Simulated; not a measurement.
# AlP+ (doublet): one geometry, many settings at distance Al1–P2 = 3.336 Å, part 2 of 2

Gaussian basis; the settings change from run to run.

## 6. CCSD on UHF/def2-mTZVP

in.yaml reads:

```yaml
crystal:
  periodic: [false, false, false]
  atoms:
    - {symbol: Al, position_ang: [0.000000, 0.000000, 0.000000]}
    - {symbol: P, position_ang: [0.000000, 0.000000, 3.336000]}
basis:
  gaussian: {orbitals: def2-mTZVP}
total_charge: 1
magnetization: {spin_polarized: true, initial_magnetization: 1}
hamiltonian: {pseudopotentials: {relativity: none}}
correlation: {method: ccsd, electrons: outside_noble_gas}
```

Command:

```sh
> dft run in.yaml --threads 1 --pin off --events-out ev --progress --plain --max-ram 2393MiB
```

What it wrote:

```text
Functional definition: HF
  name "HF"
  cite "Fock, Z. Phys. 61, 126 (1930) doi:10.1007/BF01340294"
  parent pbe
  exchange = exact_x
  correlation = 0
365 factors; integrals over basis functions are off by at most 4.2e-4 eV
mean field evaluation 1: about -15842.3694 eV, gradient 1.3e1 eV
mean field evaluation 2: about -15842.3876 eV, gradient 1.2e1 eV
mean field evaluation 4: about -15844.6046 eV, gradient 1.2e0 eV
mean field evaluation 8: about -15844.6438 eV, gradient 3.2e-3 eV
mean field evaluation 16: about -15844.6438 eV, gradient 9.1e-3 eV
mean field evaluation 32: about -15844.6831 eV, gradient 3.2e-1 eV
mean field evaluation 64: about -15846.5257 eV, gradient 3.0e-1 eV
mean field evaluation 96: about -15844.6437 eV, gradient 2.6e-2 eV
mean field evaluation 128: about -15842.5817 eV, gradient 7.4e0 eV
mean field evaluation 160: about -15846.4855 eV, gradient 2.3e-6 eV
mean field evaluation 192: about -15846.5444 eV, gradient 5.4e-2 eV
mean field evaluation 224: about -15845.4640 eV, gradient 1.5e-1 eV
mean field evaluation 256: about -15841.8229 eV, gradient 6.7e0 eV
mean field evaluation 288: about -15842.8235 eV, gradient 2.1e0 eV
mean field evaluation 320: about -15838.2933 eV, gradient 1.7e1 eV
mean field evaluation 352: about -15840.1656 eV, gradient 4.1e-2 eV
mean field evaluation 384: about -15846.4810 eV, gradient 2.0e-1 eV
mean field evaluation 416: about -15845.4638 eV, gradient 6.0e-2 eV
mean field evaluation 448: about -15844.9895 eV, gradient 3.4e-1 eV
mean field evaluation 480: about -15843.2133 eV, gradient 9.5e-1 eV
mean field evaluation 512: about -15840.4406 eV, gradient 6.7e0 eV
mean field evaluation 544: about -15843.6481 eV, gradient 1.6e0 eV
mean field evaluation 576: about -15846.5469 eV, gradient 6.1e-2 eV
mean field evaluation 608: about -15845.4643 eV, gradient 1.4e-3 eV
mean field evaluation 640: about -15846.4855 eV, gradient 5.4e-4 eV
mean field evaluation 672: about -15845.0030 eV, gradient 9.9e-4 eV
mean field evaluation 704: about -15844.1463 eV, gradient 1.1e0 eV
mean field evaluation 736: about -15842.8522 eV, gradient 1.1e0 eV
mean field evaluation 768: about -15842.7191 eV, gradient 3.1e0 eV
mean field evaluation 800: about -15842.5372 eV, gradient 4.7e0 eV
mean field evaluation 832: about -15842.1784 eV, gradient 1.0e-3 eV
mean field evaluation 864: about -15843.0898 eV, gradient 5.9e-2 eV
mean field evaluation 896: about -15842.8625 eV, gradient 6.9e-1 eV
mean field evaluation 928: about -15842.4245 eV, gradient 5.5e0 eV
mean field evaluation 960: about -15845.4643 eV, gradient 2.0e-3 eV
mean field evaluation 992: about -15839.9059 eV, gradient 4.9e0 eV
mean field evaluation 1024: about -15846.4854 eV, gradient 1.7e-2 eV
mean field evaluation 1056: about -15846.4854 eV, gradient 1.4e-2 eV
mean field evaluation 1088: about -15844.6438 eV, gradient 5.2e-3 eV
mean field evaluation 1120: about -15843.7453 eV, gradient 3.8e-1 eV
mean field evaluation 1152: about -15844.2635 eV, gradient 7.3e-1 eV
mean field evaluation 1184: about -15843.3698 eV, gradient 7.4e-3 eV
mean field evaluation 1216: about -15843.0091 eV, gradient 1.0e1 eV
mean field evaluation 1248: about -15846.2401 eV, gradient 3.5e0 eV
mean field evaluation 1280: about -15845.2586 eV, gradient 3.4e0 eV
mean field evaluation 1312: about -15843.2972 eV, gradient 6.4e0 eV
mean field evaluation 1344: about -15842.1346 eV, gradient 4.9e0 eV
mean field evaluation 1376: about -15844.6426 eV, gradient 1.2e-1 eV
mean field evaluation 1408: about -15843.8595 eV, gradient 9.1e0 eV
mean field evaluation 1440: about -15845.0030 eV, gradient 1.4e-2 eV
mean field evaluation 1472: about -15846.5472 eV, gradient 3.3e-4 eV
mean field evaluation 1504: about -15841.6824 eV, gradient 8.5e0 eV
mean field evaluation 1536: about -15846.4855 eV, gradient 1.5e-3 eV
mean field evaluation 1568: about -15844.2347 eV, gradient 8.0e-1 eV
mean field evaluation 1600: about -15843.7976 eV, gradient 5.0e0 eV
mean field evaluation 1632: about -15843.2385 eV, gradient 7.9e-4 eV
mean field -15846.54723837 eV, -582.3498698347 hartree, gradient 2.2e-6 eV, S^2 1.806922; 25 other end points of the search recorded, 0 dependent functions left out
determinant -15846.54723837 eV, -582.3498698347 hartree, with singles and doubles -15849.74190285 eV, -582.4672715889 hartree
determinant -15846.48545459 eV, -582.3475993225 hartree, with singles and doubles -15849.72971957 eV, -582.4668238615 hartree
determinant -15845.46428075 eV, -582.3100718762 hartree, with singles and doubles -15848.95379094 eV, -582.4383090104 hartree
determinant -15845.00301989 eV, -582.2931208522 hartree, with singles and doubles -15848.51436738 eV, -582.4221604924 hartree
determinant -15844.64378206 eV, -582.2799191053 hartree, with singles and doubles -15848.22178933 eV, -582.4114084472 hartree
determinant -15844.27133225 eV, -582.2662318272 hartree, with singles and doubles -15846.76337569 eV, -582.3578127348 hartree
determinant -15843.75533033 eV, -582.2472691065 hartree, with singles and doubles -15847.32756442 eV, -582.3785462879 hartree
determinant -15843.42689410 eV, -582.2351992978 hartree, with singles and doubles -15845.94861937 eV, -582.3278709920 hartree
determinant -15843.36979179 eV, -582.2331008267 hartree, with singles and doubles -15845.98512704 eV, -582.3292126243 hartree
determinant -15843.23845730 eV, -582.2282743729 hartree, with singles and doubles -15846.05626870 eV, -582.3318270322 hartree
determinant -15843.08994852 eV, -582.2228167761 hartree, with singles and doubles -15845.38260125 eV, -582.3070702099 hartree
determinant -15846.54723837 eV, -582.3498698347 hartree, with singles and doubles -15849.80129311 eV, -582.4694541408 hartree
determinant -15846.48545459 eV, -582.3475993225 hartree, with singles and doubles -15849.78991399 eV, -582.4690359655 hartree
10 core orbitals not correlated: weight in the atoms' cores, before any rotation towards them, 1.000 or more for the frozen orbitals, at most 0.000 for the correlated occupied ones
reference -15846.54723837 eV, -582.3498698347 hartree; 4, 3 occupied and 30, 31 virtual orbitals, 365 factors
second order -2.11932823 eV of doubles, -0.00000000 eV of singles
cycle   1  -3.25405416 eV  change    5.8e-7 eV  update   3.9e-6
WARN: the results are in doubt because among natural orbitals the method converges to other amplitudes
Total energy: -15849.80129254 eV, -582.4694541196 hartree
In doubt: among natural orbitals the method converges to other amplitudes
```

It took 7 s on 1 thread of Arm Neoverse V2, shared host.

From the report: ⟨S²⟩ of the determinant 1.807 (pure doublet: 0.75); correlation -3.2541 eV; T1 0.021; largest double amplitude 0.22. The determinant is far from a pure spin state, so its energy mixes those of several spin states (harmless only where they are near-degenerate, as at dissociation). The program marks this result as in doubt; its last lines say why.

## 7. MRCISD+Q(5,7)/cc-pVDZ

in.yaml reads:

```yaml
crystal:
  periodic: [false, false, false]
  atoms:
    - {symbol: Al, position_ang: [0.000000, 0.000000, 0.000000]}
    - {symbol: P, position_ang: [0.000000, 0.000000, 3.336000]}
basis:
  gaussian: {orbitals: cc-pVDZ}
total_charge: 1
magnetization: {spin_polarized: false, initial_magnetization: 1}
correlation: {method: fic_mrcisd_q, electrons: outside_noble_gas, active_space: {window: {electrons: 5, orbitals: 7}}}
```

The command is unchanged.

What it wrote:

```text
Functional definition: HF
  name "HF"
  cite "Fock, Z. Phys. 61, 126 (1930) doi:10.1007/BF01340294"
  parent pbe
  exchange = exact_x
  correlation = 0
374 factors; integrals over basis functions are off by at most 6.0e-4 eV
mean field evaluation 1: about -15842.6751 eV, gradient 1.5e1 eV
mean field evaluation 2: about -15842.6937 eV, gradient 1.5e1 eV
mean field evaluation 4: about -15844.1472 eV, gradient 6.5e0 eV
mean field evaluation 8: about -15844.5566 eV, gradient 1.0e0 eV
mean field evaluation 16: about -15844.5670 eV, gradient 1.2e-6 eV
mean field evaluation 32: about -15845.4516 eV, gradient 1.2e-4 eV
mean field evaluation 64: about -15837.8209 eV, gradient 2.7e-6 eV
mean field evaluation 96: about -15844.9332 eV, gradient 2.5e-6 eV
mean field evaluation 128: about -15845.3945 eV, gradient 2.3e0 eV
mean field evaluation 160: about -15838.9459 eV, gradient 4.9e0 eV
mean field evaluation 192: about -15844.9332 eV, gradient 1.6e-5 eV
mean field evaluation 224: about -15844.5670 eV, gradient 2.4e-5 eV
mean field -15845.45156169 eV, -582.3096044591 hartree, gradient 6.6e-6 eV, S^2 0.750000; 17 other end points of the search recorded, 0 dependent functions left out
reference -15845.45156169 eV, -582.3096044591 hartree; 14, 13 occupied and 22, 23 virtual orbitals, 374 factors
state -15846.92133321 eV, -582.3636175664 hartree
contracted CI cycle   1: correlation 0.00000000 eV, 0.0000000000 hartree, residual 9.50e0 eV
contracted CI cycle   2: correlation -2.09981117 eV, -0.0771666372 hartree, residual 2.18e0 eV
contracted CI cycle   3: correlation -2.23980875 eV, -0.0823114534 hartree, residual 8.23e-1 eV
contracted CI cycle   4: correlation -2.26725712 eV, -0.0833201623 hartree, residual 5.63e-1 eV
contracted CI cycle   5: correlation -2.28213297 eV, -0.0838668398 hartree, residual 4.59e-1 eV
contracted CI cycle   6: correlation -2.28946762 eV, -0.0841363833 hartree, residual 2.70e-1 eV
contracted CI cycle   7: correlation -2.29156592 eV, -0.0842134944 hartree, residual 1.18e-1 eV
contracted CI cycle   8: correlation -2.29193591 eV, -0.0842270911 hartree, residual 4.07e-2 eV
contracted CI cycle   9: correlation -2.29197665 eV, -0.0842285885 hartree, residual 1.48e-2 eV
contracted CI cycle  10: correlation -2.29198221 eV, -0.0842287927 hartree, residual 5.26e-3 eV
contracted CI cycle  11: correlation -2.29198290 eV, -0.0842288180 hartree, residual 1.96e-3 eV
contracted CI cycle  12: correlation -2.29198300 eV, -0.0842288217 hartree, residual 7.86e-4 eV
state -15846.92133321 eV, -582.3636175664 hartree; corrected -15849.38799803 eV, -582.4542658266 hartree
Total energy: -15849.38799803 eV, -582.4542658266 hartree
```

Run time: 4.5 s. Hardware: 1 thread of Arm Neoverse V2, shared host.

From the report: 186 determinants; active occupations 1.94, 1.88, 1.00, 0.06, 0.05, 0.05, 0.03.

## 8. MRCISD+Q(3,7)/cc-pVDZ

Edit in.yaml of step 7 so:

```diff
@@ -9,2 +9,2 @@
 magnetization: {spin_polarized: false, initial_magnetization: 1}
-correlation: {method: fic_mrcisd_q, electrons: outside_noble_gas, active_space: {window: {electrons: 5, orbitals: 7}}}
+correlation: {method: fic_mrcisd_q, electrons: outside_noble_gas, active_space: {window: {electrons: 3, orbitals: 7}}}
```

Launched as before.

What it wrote:

```text
Functional definition: HF
  name "HF"
  cite "Fock, Z. Phys. 61, 126 (1930) doi:10.1007/BF01340294"
  parent pbe
  exchange = exact_x
  correlation = 0
374 factors; integrals over basis functions are off by at most 6.0e-4 eV
mean field evaluation 1: about -15842.6751 eV, gradient 1.5e1 eV
mean field evaluation 2: about -15842.6937 eV, gradient 1.5e1 eV
mean field evaluation 4: about -15844.1472 eV, gradient 6.5e0 eV
mean field evaluation 8: about -15844.5566 eV, gradient 1.0e0 eV
mean field evaluation 16: about -15844.5670 eV, gradient 1.2e-6 eV
mean field evaluation 32: about -15845.4516 eV, gradient 1.2e-4 eV
mean field evaluation 64: about -15837.8209 eV, gradient 2.7e-6 eV
mean field evaluation 96: about -15844.9332 eV, gradient 2.5e-6 eV
mean field evaluation 128: about -15845.3945 eV, gradient 2.3e0 eV
mean field evaluation 160: about -15838.9459 eV, gradient 4.9e0 eV
mean field evaluation 192: about -15844.9332 eV, gradient 1.6e-5 eV
mean field evaluation 224: about -15844.5670 eV, gradient 2.4e-5 eV
mean field -15845.45156169 eV, -582.3096044591 hartree, gradient 6.6e-6 eV, S^2 0.750000; 17 other end points of the search recorded, 0 dependent functions left out
reference -15845.45156169 eV, -582.3096044591 hartree; 14, 13 occupied and 22, 23 virtual orbitals, 374 factors
state -15846.67765180 eV, -582.3546624397 hartree
contracted CI cycle   1: correlation 0.00000000 eV, 0.0000000000 hartree, residual 8.98e0 eV
contracted CI cycle   2: correlation -2.27290107 eV, -0.0835275737 hartree, residual 2.19e0 eV
contracted CI cycle   3: correlation -2.43308534 eV, -0.0894142372 hartree, residual 9.16e-1 eV
contracted CI cycle   4: correlation -2.46243469 eV, -0.0904928056 hartree, residual 4.77e-1 eV
contracted CI cycle   5: correlation -2.47492266 eV, -0.0909517304 hartree, residual 3.85e-1 eV
contracted CI cycle   6: correlation -2.48144109 eV, -0.0911912781 hartree, residual 2.46e-1 eV
contracted CI cycle   7: correlation -2.48342469 eV, -0.0912641742 hartree, residual 1.30e-1 eV
contracted CI cycle   8: correlation -2.48402735 eV, -0.0912863215 hartree, residual 6.94e-2 eV
contracted CI cycle   9: correlation -2.48420448 eV, -0.0912928307 hartree, residual 3.65e-2 eV
contracted CI cycle  10: correlation -2.48425027 eV, -0.0912945134 hartree, residual 1.69e-2 eV
contracted CI cycle  11: correlation -2.48426011 eV, -0.0912948751 hartree, residual 7.64e-3 eV
contracted CI cycle  12: correlation -2.48426227 eV, -0.0912949547 hartree, residual 4.18e-3 eV
contracted CI cycle  13: correlation -2.48426304 eV, -0.0912949829 hartree, residual 2.92e-3 eV
contracted CI cycle  14: correlation -2.48426342 eV, -0.0912949968 hartree, residual 1.82e-3 eV
contracted CI cycle  15: correlation -2.48426352 eV, -0.0912950006 hartree, residual 6.88e-4 eV
state -15846.67765180 eV, -582.3546624397 hartree; corrected -15849.42532270 eV, -582.4556374830 hartree
state -15846.45088293 eV, -582.3463288375 hartree
contracted CI cycle   1: correlation 0.00000000 eV, 0.0000000000 hartree, residual 1.03e1 eV
contracted CI cycle   2: correlation -2.57522399 eV, -0.0946377359 hartree, residual 1.68e0 eV
contracted CI cycle   3: correlation -2.67919016 eV, -0.0984584223 hartree, residual 5.92e-1 eV
contracted CI cycle   4: correlation -2.69554729 eV, -0.0990595357 hartree, residual 3.32e-1 eV
contracted CI cycle   5: correlation -2.70304214 eV, -0.0993349664 hartree, residual 2.86e-1 eV
contracted CI cycle   6: correlation -2.70763417 eV, -0.0995037203 hartree, residual 1.65e-1 eV
contracted CI cycle   7: correlation -2.70868761 eV, -0.0995424336 hartree, residual 7.94e-2 eV
contracted CI cycle   8: correlation -2.70892436 eV, -0.0995511339 hartree, residual 3.39e-2 eV
contracted CI cycle   9: correlation -2.70896231 eV, -0.0995525287 hartree, residual 1.37e-2 eV
contracted CI cycle  10: correlation -2.70896747 eV, -0.0995527183 hartree, residual 4.13e-3 eV
contracted CI cycle  11: correlation -2.70896795 eV, -0.0995527361 hartree, residual 1.53e-3 eV
contracted CI cycle  12: correlation -2.70896805 eV, -0.0995527396 hartree, residual 8.40e-4 eV
state -15846.45088293 eV, -582.3463288375 hartree; corrected -15849.43190745 eV, -582.4558794679 hartree
state -15846.45088293 eV, -582.3463288375 hartree; corrected -15849.43190745 eV, -582.4558794679 hartree
WARN: the results are in doubt because another end's mean lies 0.227 eV lower, and its corrected mean 0.007 eV higher
Total energy: -15849.43190745 eV, -582.4558794679 hartree
In doubt: another end's mean lies 0.227 eV lower, and its corrected mean 0.007 eV higher
```

Wall time 10 s (1 thread of Arm Neoverse V2, shared host).

From the report: 147 determinants; active occupations 1.88, 1.00, 0.05, 0.04, 0.03, 0.00, 0.00. The program marks this result as in doubt; its last lines say why.

## 9. CISD/cc-pVDZ

Edit in.yaml of step 8 so:

```diff
@@ -9,2 +9,4 @@
 magnetization: {spin_polarized: false, initial_magnetization: 1}
-correlation: {method: fic_mrcisd_q, electrons: outside_noble_gas, active_space: {window: {electrons: 3, orbitals: 7}}}
+correlation: {active_space: {ras: {orbitals: [3, 1, 22], electrons: 7, max_holes: 2, max_particles: 2}, fixed_orbitals: true}}
+accuracy: high
+output: {forces: true}
```

Launched as before.

What it wrote:

```text
Functional definition: HF
  name "HF"
  cite "Fock, Z. Phys. 61, 126 (1930) doi:10.1007/BF01340294"
  parent pbe
  exchange = exact_x
  correlation = 0
670 factors; integrals over basis functions are off by at most 3.3e-9 eV
mean field evaluation 1: about -15842.6758 eV, gradient 1.5e1 eV
mean field evaluation 2: about -15842.6964 eV, gradient 1.5e1 eV
mean field evaluation 4: about -15844.1479 eV, gradient 6.5e0 eV
mean field evaluation 8: about -15844.5562 eV, gradient 1.0e0 eV
mean field evaluation 16: about -15844.5670 eV, gradient 5.8e-9 eV
mean field evaluation 32: about -15845.3301 eV, gradient 3.9e0 eV
mean field evaluation 64: about -15837.7761 eV, gradient 1.2e0 eV
mean field evaluation 96: about -15844.9332 eV, gradient 8.0e-5 eV
mean field evaluation 128: about -15838.2837 eV, gradient 3.0e0 eV
mean field evaluation 160: about -15845.4081 eV, gradient 6.6e-1 eV
mean field evaluation 192: about -15844.9192 eV, gradient 1.2e0 eV
mean field evaluation 224: about -15845.4516 eV, gradient 2.2e-1 eV
mean field evaluation 256: about -15844.5669 eV, gradient 4.7e-2 eV
mean field -15845.45156547 eV, -582.3096045982 hartree, gradient 8.9e-9 eV, S^2 0.750000; 17 other end points of the search recorded, 0 dependent functions left out
reference -15845.45156547 eV, -582.3096045982 hartree; 14, 13 occupied and 22, 23 virtual orbitals, 670 factors
state -15848.97043684 eV, -582.4389207359 hartree
the calculation of the forces begins
Total energy: -15848.97043684 eV, -582.4389207359 hartree
Atom 0 at     0.000000     0.000000     0.000000 Å, force    -0.000000     0.000000     0.384684 eV/Å
Atom 1 at     0.000000     0.000000     3.336000 Å, force     0.000000     0.000000    -0.384684 eV/Å
Dipole moment:    -0.000000     0.000000    -0.865381 e Å
```

It took 2.5 s on 1 thread of Arm Neoverse V2, shared host.

From the report: 3,342 determinants.

## 10. CASSCF(3,10)/cc-pVDZ

Edit in.yaml of step 9 so:

```diff
@@ -9,3 +9,3 @@
 magnetization: {spin_polarized: false, initial_magnetization: 1}
-correlation: {active_space: {ras: {orbitals: [3, 1, 22], electrons: 7, max_holes: 2, max_particles: 2}, fixed_orbitals: true}}
+correlation: {active_space: {window: {electrons: 3, orbitals: 10}}}
 accuracy: high
```

The command is unchanged.

What it wrote:

```text
Functional definition: HF
  name "HF"
  cite "Fock, Z. Phys. 61, 126 (1930) doi:10.1007/BF01340294"
  parent pbe
  exchange = exact_x
  correlation = 0
670 factors; integrals over basis functions are off by at most 3.3e-9 eV
mean field evaluation 1: about -15842.6758 eV, gradient 1.5e1 eV
mean field evaluation 2: about -15842.6964 eV, gradient 1.5e1 eV
mean field evaluation 4: about -15844.1479 eV, gradient 6.5e0 eV
mean field evaluation 8: about -15844.5562 eV, gradient 1.0e0 eV
mean field evaluation 16: about -15844.5670 eV, gradient 5.8e-9 eV
mean field evaluation 32: about -15845.3301 eV, gradient 3.9e0 eV
mean field evaluation 64: about -15837.7761 eV, gradient 1.2e0 eV
mean field evaluation 96: about -15844.9332 eV, gradient 8.0e-5 eV
mean field evaluation 128: about -15838.2837 eV, gradient 3.0e0 eV
mean field evaluation 160: about -15845.4081 eV, gradient 6.6e-1 eV
mean field evaluation 192: about -15844.9192 eV, gradient 1.2e0 eV
mean field evaluation 224: about -15845.4516 eV, gradient 2.2e-1 eV
mean field evaluation 256: about -15844.5669 eV, gradient 4.7e-2 eV
mean field -15845.45156547 eV, -582.3096045982 hartree, gradient 2.2e-8 eV, S^2 0.750000; 17 other end points of the search recorded, 0 dependent functions left out
reference -15845.45156547 eV, -582.3096045982 hartree; 14, 13 occupied and 22, 23 virtual orbitals, 670 factors
state -15846.77675299 eV, -582.3583043414 hartree
the calculation of the forces begins
Total energy: -15846.77675299 eV, -582.3583043414 hartree
Atom 0 at     0.000000     0.000000     0.000000 Å, force     0.000000     0.000000     0.303492 eV/Å
Atom 1 at     0.000000     0.000000     3.336000 Å, force    -0.000000    -0.000000    -0.303492 eV/Å
Dipole moment:     0.000000     0.000000    -0.872046 e Å
```

Run time: 15 s. Hardware: 1 thread of Arm Neoverse V2, shared host.

From the report: 450 determinants; active occupations 1.92, 0.99, 0.05, 0.01, 0.01, 0.01, 0.01, 0.00, 0.00, 0.00.

## 11. The runs in one table

Where basis and cores are those of an earlier FCI/cc-pVDZ run (-15849.4226 eV), and the state is the same kind, the miss against it is given. † marks a result that the program doubts.

```tsv
level	correlated	functions	energy (eV)	from FCI (meV)	time
CCSDT(Q) on UHF/6-31++G**	outside noble gas	46	-15847.0708		14 s
NEVPT2(5,5)/def2-SVP †	outside noble gas	36	-15842.9921		4.5 s
CCSDT/6-31G* (on B3LYP orbitals)	outside noble gas	38	-15848.0371		6.5 s
CCSDT on ROHF/def2-SVPD	outside noble gas	48	-15844.3569		15 s
CCSD on UHF/def2-mTZVP †	outside noble gas	44	-15849.8013		7 s
MRCISD+Q(5,7)/cc-pVDZ	outside noble gas	36	-15849.3880	34.6	4.5 s
MRCISD+Q(3,7)/cc-pVDZ †	outside noble gas	36	-15849.4319	-9.3	10 s
CISD/cc-pVDZ	outside noble gas	36	-15848.9704	452.1	2.5 s
CASSCF(3,10)/cc-pVDZ		36	-15846.7768	2645.8	15 s
```

## 12. Summary of results

This closing draws on all 2 parts.

| quantity | value |
| --- | --- |
| runs | 9 |
| quickest | CISD/cc-pVDZ, 2.5 s |
| slowest | CCSDT on ROHF/def2-SVPD, 15 s |

**Reading.** Total energies in different bases, with other cores or another treatment of relativity can't be set against each other. CCSDT on ROHF/def2-SVPD took 6 times as long as CISD/cc-pVDZ; the jobs differ in more than the method. Among the correlated runs with a miss given, it spans -9 to +452 meV. Hartree-Fock, CASSCF and CASCI lack dynamic correlation by design.
